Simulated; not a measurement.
## Tc: computed property card

Tc:
```
CELL_PARAMETERS angstrom
      2.70966     0.00000     0.00000
     -1.35483     2.34664     0.00000
      0.00000     0.00000     4.33180
ATOMIC_POSITIONS crystal
  Tc 0.33333 0.66667 0.75000
  Tc 0.66667 0.33333 0.25000
```

Space group P6_3/mmc (No. 194), hcp (Mg type); conventional cell a = 2.7097 Å, b = 2.7097 Å, c = 4.3318 Å, α = 90.00°, β = 90.00°, γ = 120.00°.

Method: plane-wave PAW LDA. Structure relaxed to zero pressure with the same functional. Other levels are named where they apply.

Cell and energy:

```
Quantity               Value
---------------  -----------
Volume per atom     13.77 Å³
Density          11.80 g/cm³
```

Electronic structure:

```
Quantity                                                                    Result
------------------------------------  --------------------------------------------
Electronic character                                             metallic (no gap)
Density of states at the Fermi level  0.88 states/eV per atom (mean over ±0.08 eV)
```

Mechanics:

```
Property                                                                                     Result
--------------------------------------------  -----------------------------------------------------
Bulk modulus (Birch–Murnaghan fit)                                                          342 GPa
Pressure derivative B′                                                                          4.4
Elastic constants (relaxed ions, GPa)         C11 = 548, C12 = 256, C13 = 218, C33 = 604, C44 = 152
Mechanical stability                                         stable (all eigenvalues of C positive)
Hill bulk and shear moduli                                                          343 and 156 GPa
Young's modulus                                                                             407 GPa
Poisson's ratio                                                                                0.30
Debye temperature from the elastic constants                                                  505 K
```

Measured values beside these (the calculation is for a static lattice, so differences also hold thermal and zero-point effects unless the basis says static lattice):

| quantity | measured | LDA | basis and source |
|---|---|---|---|
| B₀ (GPa) | 303 | 342 | static lattice; 0 K; zero-point energy and finite temperature contributions removed; as given in Vázquez-Parga, Fernández-Martínez, Viñes, J. Chem. Theory Comput. (2023), doi:10.1021/acs.jctc.3c00612 |

The LDA relaxation kept the symmetry of its start. The run is not spin-polarised. As this level gives no gap, shear constants depend on the k-mesh and smearing (Fermi–Dirac, 0.1 eV here). Axis ratios of metals converge slowly with the k-mesh, so a and c are less sure than the volume. On the denser mesh and wider smearing of the elastic run this cell carries a stress of 0.3 GPa. Scalar-relativistic: spin–orbit coupling is off unless named, which matters more the heavier the elements.

Potentials: the later of the program's two PAW sets.
